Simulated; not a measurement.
bcc Mo, treated with PBEsol (PAW).

Numerical settings: plane-wave cutoff 520 eV, 28×28×28 k mesh, Fermi–Dirac smearing of width 0.086 eV, no spin polarisation, scalar-relativistic PAW data made under PBE.

Computed at the level's own relaxed cell.

Elastic tensor (GPa, Voigt notation, ions relaxed):

```
  491.3   174.1   174.1     0.0     0.0     0.0
  174.1   491.3   174.1     0.0     0.0     0.0
  174.1   174.1   491.3     0.0     0.0     0.0
    0.0     0.0     0.0   105.1     0.0     0.0
    0.0     0.0     0.0     0.0   105.1     0.0
    0.0     0.0     0.0     0.0     0.0   105.1
```

Worked from these constants: the tetragonal shear constant is C′ = (C11 − C12)/2 = 158.6 GPa against C44 = 105.1 GPa, so the C44 shear is the softer. The Zener ratio C44/C′ is 0.66 (1 for an isotropic solid), and the Cauchy pressure C12 − C44 is 69.0 GPa. With C11 + 2C12 = 839.5 GPa all three Born conditions hold; they don't test modes at the zone boundary.

Measured, for comparison: elastic constant C11 478 GPa, elastic constant C12 160 GPa, elastic constant C44 112 GPa (0 K, 300 K values taken to 0 K by the source's computed thermal shift; zero-point effects included; as tabulated in Gong and Corso (2024), arXiv:2406.16634). Computed less measured: elastic constant C11 +3 %, elastic constant C12 +9 %, elastic constant C44 -6 %.

Note: shear constants of such metals converge slowly with the k mesh.

The computed numbers hold no vibrational or temperature effects.

The program is a code for electronic structure.
